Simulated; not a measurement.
# B2H (quartet): one geometry, many settings at angle B2–B1–H3 = 69.0°

What do other methods and options give for B2H (quartet) at this geometry, and how long do they take?

The runs use an electronic-structure code, Gaussian basis; the settings change from run to run.

9 further runs of the same task are left out: 1 for a mislabelled method, 6 that didn't finish, 2 set aside as unsound or not needed.

### 1 The system

The geometry derives from a PBE0/def2-TZVP stationary point (not a proven minimum). One angle is set to the value named; bond lengths are kept.

3 atoms, charge 0, spin multiplicity 4.

Atoms are counted from 1 here; the program's logs count them from 0.

Bond lengths: B1–B2 1.520 Å, B1–H3 1.178 Å. Angles: B2–B1–H3 69.0°.

### 2 CISD/STO-3G

The input, in.yaml:

```yaml
crystal:
  periodic: [false, false, false]
  atoms:
    - {symbol: B, position_ang: [-0.641856, 0.000000, 0.381687]}
    - {symbol: B, position_ang: [0.611167, 0.000000, -0.479493]}
    - {symbol: H, position_ang: [0.329168, 0.000000, 1.049053]}
basis:
  gaussian: {orbitals: STO-3G}
magnetization: {spin_polarized: false, initial_magnetization: 3}
hamiltonian: {pseudopotentials: {relativity: none}}
correlation: {active_space: {ras: {orbitals: [4, 3, 4], electrons: 11, max_holes: 2, max_particles: 2}, fixed_orbitals: true}}
output: {forces: true}
```

Started as:

```console
$ dft run in.yaml --threads 1 --pin off --events-out ev --progress --plain --max-ram 2393MiB
```

Output:

```text
Functional definition: HF
  name "HF"
  cite "Fock, Z. Phys. 61, 126 (1930) doi:10.1007/BF01340294"
  parent pbe
  exchange = exact_x
  correlation = 0
142 factors; integrals over basis functions are off by at most 1.3e-4 eV
mean field evaluation 1: about -1331.9014 eV, gradient 8.7e0 eV
mean field evaluation 2: about -1331.9206 eV, gradient 8.7e0 eV
mean field evaluation 4: about -1333.8927 eV, gradient 2.1e0 eV
mean field evaluation 8: about -1334.1150 eV, gradient 2.1e-1 eV
mean field evaluation 16: about -1334.1153 eV, gradient 1.9e-6 eV
mean field -1334.11525741 eV, -49.0278314140 hartree, gradient 1.9e-6 eV, S^2 3.750000; 0 other end points of the search recorded, 0 dependent functions left out
reference -1334.11525741 eV, -49.0278314140 hartree; 7, 4 occupied and 4, 7 virtual orbitals, 142 factors
state -1336.21270800 eV, -49.1049113014 hartree
the calculation of the forces begins
Total energy: -1336.21270800 eV, -49.1049113014 hartree
Atom 0 at    -0.641856     0.000000     0.381687 Å, force    -0.057736    -0.000000    -1.863350 eV/Å
Atom 1 at     0.611167     0.000000    -0.479493 Å, force    -1.078641     0.000000    -0.432942 eV/Å
Atom 2 at     0.329168     0.000000     1.049053 Å, force     1.136377     0.000000     2.296292 eV/Å
Dipole moment:     0.148687     0.000000     0.039611 e Å
```

Run time: 0.3 s. Hardware: 1 thread of Arm Neoverse V1, shared host.

From the report: 1,869 determinants.

### 3 CASCI(5,6)/6-31G

The input, in.yaml:

```yaml
crystal:
  periodic: [false, false, false]
  atoms:
    - {symbol: B, position_ang: [-0.641856, 0.000000, 0.381687]}
    - {symbol: B, position_ang: [0.611167, 0.000000, -0.479493]}
    - {symbol: H, position_ang: [0.329168, 0.000000, 1.049053]}
basis:
  gaussian: {orbitals: 6-31G}
magnetization: {spin_polarized: false, initial_magnetization: 3}
hamiltonian: {pseudopotentials: {relativity: none}}
correlation: {active_space: {window: {electrons: 5, orbitals: 6}, fixed_orbitals: true}}
scf: {lower_state_search: light}
output: {forces: true}
```

Same command.

Output:

```text
Functional definition: HF
  name "HF"
  cite "Fock, Z. Phys. 61, 126 (1930) doi:10.1007/BF01340294"
  parent pbe
  exchange = exact_x
  correlation = 0
284 factors; integrals over basis functions are off by at most 2.6e-4 eV
mean field evaluation 1: about -1350.6124 eV, gradient 9.7e0 eV
mean field evaluation 2: about -1350.6200 eV, gradient 9.7e0 eV
mean field evaluation 4: about -1352.2370 eV, gradient 1.8e0 eV
mean field evaluation 8: about -1352.3998 eV, gradient 1.6e-1 eV
mean field evaluation 16: about -1352.4007 eV, gradient 1.9e-6 eV
mean field -1352.40073088 eV, -49.6998101695 hartree, gradient 1.9e-6 eV, S^2 3.750000; 0 other end points of the search recorded, 0 dependent functions left out
reference -1352.40073088 eV, -49.6998101695 hartree; 7, 4 occupied and 13, 16 virtual orbitals, 284 factors
state -1352.81280356 eV, -49.7149535614 hartree
the calculation of the forces begins
Total energy: -1352.81280356 eV, -49.7149535614 hartree
Atom 0 at    -0.641856     0.000000     0.381687 Å, force    -1.262078     0.000000    -0.734664 eV/Å
Atom 1 at     0.611167     0.000000    -0.479493 Å, force     0.276586    -0.000000    -1.042142 eV/Å
Atom 2 at     0.329168     0.000000     1.049053 Å, force     0.985492    -0.000000     1.776806 eV/Å
Dipole moment:     0.135248    -0.000000     0.063090 e Å
```

It took 0.15 s on 1 thread of Arm Neoverse V1, shared host.

From the report: 46 determinants; active occupations 1.96, 1.00, 1.00, 0.99, 0.03, 0.02.

### 4 HF/def2-SVP

The input, in.yaml:

```yaml
crystal:
  periodic: [false, false, false]
  atoms:
    - {symbol: B, position_ang: [-0.641856, 0.000000, 0.381687]}
    - {symbol: B, position_ang: [0.611167, 0.000000, -0.479493]}
    - {symbol: H, position_ang: [0.329168, 0.000000, 1.049053]}
basis:
  gaussian: {orbitals: def2-SVP}
magnetization: {spin_polarized: true, initial_magnetization: 3}
hamiltonian: {xc: hf}
output: {orbitals: {seedname: orbitals}}
```

Launched as before.

Output:

```text
Functional definition: HF
  name "HF"
  cite "Fock, Z. Phys. 61, 126 (1930) doi:10.1007/BF01340294"
  parent pbe
  exchange = exact_x
  correlation = 0
340 factors; integrals over basis functions are off by at most 1.6e-3 eV
mean field evaluation 1: about -1350.6730 eV, gradient 9.1e0 eV
mean field evaluation 2: about -1350.6769 eV, gradient 9.1e0 eV
mean field evaluation 4: about -1351.9208 eV, gradient 1.4e0 eV
mean field evaluation 8: about -1352.0198 eV, gradient 2.8e-1 eV
mean field -1352.02733518 eV, -49.6860881306 hartree, gradient 2.5e-5 eV, S^2 3.767356; 0 other end points of the search recorded, 0 dependent functions left out
reference -1352.02733518 eV, -49.6860881306 hartree; 7, 4 occupied and 26, 29 virtual orbitals, 340 factors
Total energy: -1352.02733518 eV, -49.6860881306 hartree
```

Wall time 0.12 s (1 thread of Arm Neoverse V1, shared host).

From the report: ⟨S²⟩ of the determinant 3.767 (pure quartet: 3.75).

### 5 CASCI(3,6)/6-31G

The input, in.yaml:

```yaml
crystal:
  periodic: [false, false, false]
  atoms:
    - {symbol: B, position_ang: [-0.641856, 0.000000, 0.381687]}
    - {symbol: B, position_ang: [0.611167, 0.000000, -0.479493]}
    - {symbol: H, position_ang: [0.329168, 0.000000, 1.049053]}
basis:
  gaussian: {orbitals: 6-31G}
magnetization: {spin_polarized: false, initial_magnetization: 3}
correlation: {active_space: {window: {electrons: 3, orbitals: 6}, fixed_orbitals: true, states: [{multiplicity: 4, weights: [0.5, 0.5, 1]}], root: 0}}
```

Launched as before.

Output:

```text
Functional definition: HF
  name "HF"
  cite "Fock, Z. Phys. 61, 126 (1930) doi:10.1007/BF01340294"
  parent pbe
  exchange = exact_x
  correlation = 0
457 factors; integrals over basis functions are off by at most 1.7e-7 eV
mean field evaluation 1: about -1350.6124 eV, gradient 9.7e0 eV
mean field evaluation 2: about -1350.6201 eV, gradient 9.7e0 eV
mean field evaluation 4: about -1352.2371 eV, gradient 1.8e0 eV
mean field evaluation 8: about -1352.3999 eV, gradient 1.6e-1 eV
mean field evaluation 16: about -1352.4008 eV, gradient 1.9e-6 eV
mean field -1352.40080391 eV, -49.6998128536 hartree, gradient 1.9e-6 eV, S^2 3.750000; 0 other end points of the search recorded, 0 dependent functions left out
reference -1352.40080391 eV, -49.6998128536 hartree; 7, 4 occupied and 13, 16 virtual orbitals, 457 factors
state -1352.41313492 eV, -49.7002660096 hartree
state -1347.97849206 eV, -49.5372958907 hartree
state -1346.79322284 eV, -49.4937380502 hartree
Total energy: -1352.41313492 eV, -49.7002660096 hartree
```

Run time: 0.12 s. Hardware: 1 thread of Arm Neoverse V1, shared host.

From the report: 12 determinants; active occupations (of the averaged states) 0.99, 0.66, 0.64, 0.60, 0.11, 0.00.

### 6 CASCI(7,8)/STO-3G

The input, in.yaml:

```yaml
crystal:
  periodic: [false, false, false]
  atoms:
    - {symbol: B, position_ang: [-0.641856, 0.000000, 0.381687]}
    - {symbol: B, position_ang: [0.611167, 0.000000, -0.479493]}
    - {symbol: H, position_ang: [0.329168, 0.000000, 1.049053]}
basis:
  gaussian: {orbitals: STO-3G}
magnetization: {spin_polarized: false, initial_magnetization: 3}
correlation: {active_space: {window: {electrons: 7, orbitals: 8}, fixed_orbitals: true, states: [{multiplicity: 4, weights: [1, 0.5, 0.5, 1]}, {multiplicity: 6, weights: [1]}], root: 1}}
output: {forces: true}
```

The command is unchanged.

Output:

```text
Functional definition: HF
  name "HF"
  cite "Fock, Z. Phys. 61, 126 (1930) doi:10.1007/BF01340294"
  parent pbe
  exchange = exact_x
  correlation = 0
168 factors; integrals over basis functions are off by at most 1.9e-8 eV
mean field evaluation 1: about -1331.9014 eV, gradient 8.7e0 eV
mean field evaluation 2: about -1331.9208 eV, gradient 8.7e0 eV
mean field evaluation 4: about -1333.8929 eV, gradient 2.1e0 eV
mean field evaluation 8: about -1334.1152 eV, gradient 2.1e-1 eV
mean field evaluation 16: about -1334.1154 eV, gradient 1.9e-6 eV
mean field -1334.11541537 eV, -49.0278372189 hartree, gradient 1.9e-6 eV, S^2 3.750000; 0 other end points of the search recorded, 0 dependent functions left out
reference -1334.11541537 eV, -49.0278372189 hartree; 7, 4 occupied and 4, 7 virtual orbitals, 168 factors
state -1335.70682330 eV, -49.0863203816 hartree
state -1332.27207471 eV, -48.9600956993 hartree
state -1332.04474492 eV, -48.9517414836 hartree
state -1330.63691229 eV, -48.9000045885 hartree
state -1330.06773174 eV, -48.8790875890 hartree
the calculation of the forces begins
Total energy: -1332.27207471 eV, -48.9600956993 hartree
Atom 0 at    -0.641856     0.000000     0.381687 Å, force    -1.892759    -0.000000    -1.354837 eV/Å
Atom 1 at     0.611167     0.000000    -0.479493 Å, force    -0.286958     0.000000     1.369547 eV/Å
Atom 2 at     0.329168     0.000000     1.049053 Å, force     2.179717     0.000000    -0.014709 eV/Å
Dipole moment:     0.113688     0.000000    -0.007071 e Å
```

It took 0.39 s on 1 thread of Arm Neoverse V1, shared host.

From the report: 792 determinants; active occupations (of the averaged states) 1.98, 1.48, 1.10, 1.00, 0.83, 0.53, 0.07, 0.02.

### 7 CISDT/6-31G

The input, in.yaml:

```yaml
crystal:
  periodic: [false, false, false]
  atoms:
    - {symbol: B, position_ang: [-0.641856, 0.000000, 0.381687]}
    - {symbol: B, position_ang: [0.611167, 0.000000, -0.479493]}
    - {symbol: H, position_ang: [0.329168, 0.000000, 1.049053]}
basis:
  gaussian: {orbitals: 6-31G}
magnetization: {spin_polarized: false, initial_magnetization: 3}
correlation: {active_space: {ras: {orbitals: [2, 3, 13], electrons: 7, max_holes: 3, max_particles: 3}, fixed_orbitals: true}}
scf: {lower_state_search: off}
```

The command is unchanged.

Output:

```text
Functional definition: HF
  name "HF"
  cite "Fock, Z. Phys. 61, 126 (1930) doi:10.1007/BF01340294"
  parent pbe
  exchange = exact_x
  correlation = 0
these checks for a lower state are left out or cut short: stability, starts, cluster_reference, orbital_swaps, neighbouring_geometries, increment
284 factors; integrals over basis functions are off by at most 2.6e-4 eV
mean field evaluation 1: about -1350.6124 eV, gradient 9.7e0 eV
mean field evaluation 2: about -1350.6200 eV, gradient 9.7e0 eV
mean field evaluation 4: about -1352.2370 eV, gradient 1.8e0 eV
mean field evaluation 8: about -1352.3998 eV, gradient 1.6e-1 eV
mean field evaluation 16: about -1352.4007 eV, gradient 1.9e-6 eV
mean field -1352.40073088 eV, -49.6998101695 hartree, gradient 1.9e-6 eV, S^2 3.750000; 0 other end points of the search recorded, 0 dependent functions left out
reference -1352.40073088 eV, -49.6998101695 hartree; 7, 4 occupied and 13, 16 virtual orbitals, 284 factors
state -1354.96792950 eV, -49.7941529790 hartree
Total energy: -1354.96792950 eV, -49.7941529790 hartree
Checks for a lower state left out: stability, starts, cluster_reference, orbital_swaps, neighbouring_geometries, increment
```

Wall time 1.4 s (1 thread of Arm Neoverse V1, shared host).

From the report: 46,464 determinants.

### 8 MP2 on ROHF/STO-3G

The input, in.yaml:

```yaml
crystal:
  periodic: [false, false, false]
  atoms:
    - {symbol: B, position_ang: [-0.641856, 0.000000, 0.381687]}
    - {symbol: B, position_ang: [0.611167, 0.000000, -0.479493]}
    - {symbol: H, position_ang: [0.329168, 0.000000, 1.049053]}
basis:
  gaussian: {orbitals: STO-3G}
magnetization: {spin_polarized: false, initial_magnetization: 3}
hamiltonian: {pseudopotentials: {relativity: scalar}}
correlation: {method: mp2, electrons: valence}
scf: {lower_state_search: off}
```

Same command.

Output:

```text
Functional definition: HF
  name "HF"
  cite "Fock, Z. Phys. 61, 126 (1930) doi:10.1007/BF01340294"
  parent pbe
  exchange = exact_x
  correlation = 0
these checks for a lower state are left out or cut short: stability, starts, cluster_reference, orbital_swaps, neighbouring_geometries, increment
142 factors; integrals over basis functions are off by at most 1.3e-4 eV
mean field evaluation 1: about -1332.1703 eV, gradient 8.7e0 eV
mean field evaluation 2: about -1332.1896 eV, gradient 8.7e0 eV
mean field evaluation 4: about -1334.1604 eV, gradient 2.1e0 eV
mean field evaluation 8: about -1334.3833 eV, gradient 2.1e-1 eV
mean field evaluation 16: about -1334.3835 eV, gradient 2.0e-6 eV
mean field -1334.38349310 eV, -49.0376888940 hartree, gradient 2.0e-6 eV, S^2 3.750000; 0 other end points of the search recorded, 0 dependent functions left out
2 core orbitals not correlated: weight in the atoms' cores, before any rotation towards them, 1.000 or more for the frozen orbitals, at most 0.000 for the correlated occupied ones
reference -1334.38349310 eV, -49.0376888940 hartree; 5, 2 occupied and 4, 7 virtual orbitals, 142 factors
second order -1.43847994 eV of doubles, -0.03329145 eV of singles
Total energy: -1335.85526450 eV, -49.0917754950 hartree
Relativity: scalar
Checks for a lower state left out: stability, starts, cluster_reference, orbital_swaps, neighbouring_geometries, increment
```

Run time: 0.06 s. Hardware: 1 thread of Arm Neoverse V1, shared host.

### 9 CISD/6-31G

The input, in.yaml:

```yaml
crystal:
  periodic: [false, false, false]
  atoms:
    - {symbol: B, position_ang: [-0.641856, 0.000000, 0.381687]}
    - {symbol: B, position_ang: [0.611167, 0.000000, -0.479493]}
    - {symbol: H, position_ang: [0.329168, 0.000000, 1.049053]}
basis:
  gaussian: {orbitals: 6-31G}
magnetization: {spin_polarized: false, initial_magnetization: 3}
correlation: {active_space: {ras: {orbitals: [2, 3, 13], electrons: 7, max_holes: 2, max_particles: 2}, fixed_orbitals: true}}
scf: {lower_state_search: off}
```

The command is unchanged.

Output:

```text
Functional definition: HF
  name "HF"
  cite "Fock, Z. Phys. 61, 126 (1930) doi:10.1007/BF01340294"
  parent pbe
  exchange = exact_x
  correlation = 0
these checks for a lower state are left out or cut short: stability, starts, cluster_reference, orbital_swaps, neighbouring_geometries, increment
284 factors; integrals over basis functions are off by at most 2.6e-4 eV
mean field evaluation 1: about -1350.6124 eV, gradient 9.7e0 eV
mean field evaluation 2: about -1350.6200 eV, gradient 9.7e0 eV
mean field evaluation 4: about -1352.2370 eV, gradient 1.8e0 eV
mean field evaluation 8: about -1352.3998 eV, gradient 1.6e-1 eV
mean field evaluation 16: about -1352.4007 eV, gradient 1.9e-6 eV
mean field -1352.40073088 eV, -49.6998101695 hartree, gradient 1.9e-6 eV, S^2 3.750000; 0 other end points of the search recorded, 0 dependent functions left out
reference -1352.40073088 eV, -49.6998101695 hartree; 7, 4 occupied and 13, 16 virtual orbitals, 284 factors
state -1354.84379851 eV, -49.7895912490 hartree
Total energy: -1354.84379851 eV, -49.7895912490 hartree
Checks for a lower state left out: stability, starts, cluster_reference, orbital_swaps, neighbouring_geometries, increment
```

It took 0.39 s on 1 thread of Arm Neoverse V1, shared host.

From the report: 5,080 determinants.

### 10 CCSD on UHF/6-31G*

The input, in.yaml:

```yaml
crystal:
  periodic: [false, false, false]
  atoms:
    - {symbol: B, position_ang: [-0.641856, 0.000000, 0.381687]}
    - {symbol: B, position_ang: [0.611167, 0.000000, -0.479493]}
    - {symbol: H, position_ang: [0.329168, 0.000000, 1.049053]}
basis:
  gaussian: {orbitals: "6-31G*"}
magnetization: {spin_polarized: true, initial_magnetization: 3}
correlation: {method: ccsd, electrons: outside_noble_gas}
scf: {lower_state_search: light}
output: {forces: true}
```

Launched as before.

Output:

```text
Functional definition: HF
  name "HF"
  cite "Fock, Z. Phys. 61, 126 (1930) doi:10.1007/BF01340294"
  parent pbe
  exchange = exact_x
  correlation = 0
312 factors; integrals over basis functions are off by at most 9.1e-4 eV
mean field evaluation 1: about -1351.6018 eV, gradient 9.2e0 eV
mean field evaluation 2: about -1351.6091 eV, gradient 9.2e0 eV
mean field evaluation 4: about -1352.8965 eV, gradient 1.5e0 eV
mean field evaluation 8: about -1353.0128 eV, gradient 2.7e-1 eV
mean field evaluation 16: about -1352.8880 eV, gradient 1.5e0 eV
mean field evaluation 32: about -1349.7465 eV, gradient 2.4e-1 eV
mean field evaluation 64: about -1352.0254 eV, gradient 3.2e0 eV
mean field -1353.02069868 eV, -49.7225935661 hartree, gradient 9.6e-6 eV, S^2 3.767846; 2 other end points of the search recorded, 0 dependent functions left out
determinant -1353.02069868 eV, -49.7225935661 hartree, with singles and doubles -1356.37640140 eV, -49.8459133664 hartree
determinant -1349.74467010 eV, -49.6022017365 hartree, with singles and doubles -1353.80734597 eV, -49.7515023207 hartree
determinant -1349.54622555 eV, -49.5949090335 hartree, with singles and doubles -1353.28374413 eV, -49.7322603081 hartree
2 core orbitals not correlated: weight in the atoms' cores, before any rotation towards them, 1.000 or more for the frozen orbitals, at most 0.000 for the correlated occupied ones
reference -1353.02069868 eV, -49.7225935661 hartree; 5, 2 occupied and 25, 28 virtual orbitals, 312 factors
second order -2.71763169 eV of doubles, -0.00000000 eV of singles
cycle   1  -3.35583311 eV  change   -1.3e-4 eV  update   1.3e-3
cycle   2  -3.35602273 eV  change   -1.9e-4 eV  update   1.0e-3
cycle   3  -3.35593503 eV  change    8.8e-5 eV  update   4.5e-4
cycle   4  -3.35599429 eV  change   -5.9e-5 eV  update   2.7e-4
cycle   5  -3.35640404 eV  change   -4.1e-4 eV  update   1.2e-4
cycle   6  -3.35644591 eV  change   -4.2e-5 eV  update   4.9e-5
cycle   7  -3.35639774 eV  change    4.8e-5 eV  update   2.7e-5
cycle   8  -3.35636666 eV  change    3.1e-5 eV  update   1.0e-5
cycle   9  -3.35636602 eV  change    6.4e-7 eV  update   4.3e-6
cycle  10  -3.35636593 eV  change    8.5e-8 eV  update   1.2e-6
cycle  11  -3.35636574 eV  change    2.0e-7 eV  update   4.7e-7
the calculation of the forces begins
Total energy: -1356.37706442 eV, -49.8459377319 hartree
Atom 0 at    -0.641856     0.000000     0.381687 Å, force    -1.061283    -0.000000    -1.077247 eV/Å
Atom 1 at     0.611167     0.000000    -0.479493 Å, force    -0.118333     0.000000    -0.556364 eV/Å
Atom 2 at     0.329168     0.000000     1.049053 Å, force     1.179616     0.000000     1.633610 eV/Å
Dipole moment:     0.123622     0.000000     0.090278 e Å
```

It took 1.1 s on 1 thread of Arm Neoverse V1, shared host.

From the report: ⟨S²⟩ of the determinant 3.768 (pure quartet: 3.75); correlation -3.3564 eV; T1 0.028; largest double amplitude 0.05.

### 11 All runs side by side

Where basis and cores are those of an earlier FCI/6-31G run (-1355.0250 eV), and the state is the same kind, the miss against it is given.

```
                                           level         correlated  functions  energy (eV)  from FCI (meV)    time
                                     CISD/STO-3G                all         11   -1336.2127                   0.3 s
                                CASCI(5,6)/6-31G                            20   -1352.8128                  0.15 s
                                     HF/def2-SVP                            33   -1352.0273                  0.12 s
    CASCI(3,6)/6-31G (lowest root of an average)                            20   -1352.4131                  0.12 s
CASCI(7,8)/STO-3G (excited root 1 of an average)                            11   -1332.2721                  0.39 s
                                     CISDT/6-31G  outside noble gas         20   -1354.9679            57.1   1.4 s
             MP2 on ROHF/STO-3G (relativity set)            valence         11   -1335.8553                  0.06 s
                                      CISD/6-31G  outside noble gas         20   -1354.8438           181.2  0.39 s
                              CCSD on UHF/6-31G*  outside noble gas         32   -1356.3771                   1.1 s
```

### 12 Summary of results

```
quantity                                        value
    runs                                            9
quickest  MP2 on ROHF/STO-3G (relativity set), 0.06 s
 slowest                           CISDT/6-31G, 1.4 s
```

Total energies in different bases, with other cores or another treatment of relativity can't be set against each other. CISDT/6-31G took 24 times as long as MP2 on ROHF/STO-3G (relativity set); the jobs differ in more than the method. Among the correlated runs with a miss given, it spans +57 to +181 meV.
